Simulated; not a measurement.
For chalcopyrite AgGaS2, PBEsol (PAW) gives:

| Quantity | Result |
|---|---|
| lattice parameter a | 5.652 Å |
| lattice parameter c | 10.497 Å |
| bulk modulus | 72.3 GPa |
| cohesive energy | 3.75 eV/atom |
| band gap at the measured cell (atoms relaxed with PBEsol) | 0.89 eV |

What does r²SCAN (PAW) give for the same quantities?


- lattice constant a: 5.757 Å (goes up by 1.9 %)
- lattice parameter c: 10.389 Å (falls by 1.0 %)
- bulk modulus: 68.3 GPa (drops by 5.5 %)
- cohesive energy: 3.54 eV/atom (falls by 0.21 eV/atom)
- band gap at the measured cell (atoms relaxed with PBEsol): 1.48 eV (rises by 0.59 eV)

For comparison: bulk modulus 67 GPa (measured, temperature not stated, no zero-point or thermal correction, our sources range from 60.0 to 72.2; as tabulated in Toher et al. (2017), arXiv:1611.05714); band gap 2.73 eV (measured, temperature not stated, no zero-point or thermal correction, direct or pseudo-direct at Γ; as tabulated in Ghosh et al. (2024), arXiv:2401.16805).

Changes are worked out from the printed values.

Unless a cell is named, each level is at its own relaxed cell (PBEsol 20.96, r²SCAN 21.52 Å³/atom).

Levels without +SOC have no spin–orbit coupling; where heavier elements are present it shifts gaps, mostly down, and can invert bands. Density-functional gaps are differences of (generalised) Kohn–Sham levels.

The program's density-functional and Hartree–Fock values are scalar-relativistic unless marked +SOC, with PAW data made under PBE.

The program is a first-principles code.
